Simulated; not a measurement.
According to the unnamed program at the r²SCAN level (PAW), GeO$_{2}$ in the rutile structure (P4_2/mnm) relaxes to a = 4.412 Å, c = 2.871 Å. Ge has 6 nearest neighbours from 1.88 Å (octahedral); O has 3 nearest neighbours from 1.88 Å (trigonal planar). Against the elements it lies at -1.78 eV/atom, with no fitted shifts.

The Kohn–Sham gap is 2.49 eV (direct). The valence maximum lies at Γ and the conduction minimum at Γ. The screened hybrid HSE06 puts the gap at 3.72 eV. Gap from r²SCAN with spin–orbit coupling: 2.50 eV. Electrons at the band edge weigh 0.23, 0.28, 0.28 mₑ (principal values). The hole mass is 1.1, 1.1, 1.7 mₑ (principal values).

An equation-of-state fit gives a bulk modulus of 239 GPa. The relaxed-ion elastic constants in GPa are C11 = 327, C12 = 185, C13 = 180, C33 = 586, C44 = 157, C66 = 261. The elastic constants imply a Debye temperature near 766 K. Perturbation theory gives ε∞ = 3.91 (xx = yy), 4.23 (zz). Letting the ions move raises it to ε0 = 14.3 (xx = yy), 10.5 (zz). Born charges are Ge +4.23, O -2.11 e. Without the LO–TO term the highest mode at Γ lies at 855 cm^-1. Bader charges are Ge +2.60, O -1.30 e.

Measured, for comparison: gap (eV) 4.68 [direct (forbidden), UV absorption; temperature not stated; as given in Kelsey A. Mengle, Sieun Chae, Emmanouil Kioupakis, Journal of Applied Physics (2019), arXiv:1905.10301] against 2.49 (2.50 with spin–orbit coupling); HSE06 3.72; a (Å) 4.397 [temperature not stated; as given in Shoichiro Saito, Tomoya Ono, Japanese Journal of Applied Physics (2011), arXiv:1008.4998] against 4.412; c (Å) 2.862 [room temperature; as given in Zenji Hiroi, Progress in Solid State Chemistry (2015), arXiv:1503.02262] against 2.871. The calculation is for a static lattice.

The r²SCAN relaxation kept the symmetry of its start. The references are the lowest solids computed at this level, not always the standard phases (solids in place of the gases). Scalar-relativistic: spin–orbit coupling is off unless named, which matters more the heavier the elements.

Potentials: the earlier of the program's two PAW sets. The files were generated under PBE; for other functionals the program regenerates the frozen cores, and for LDA and PBEsol the local potential too.
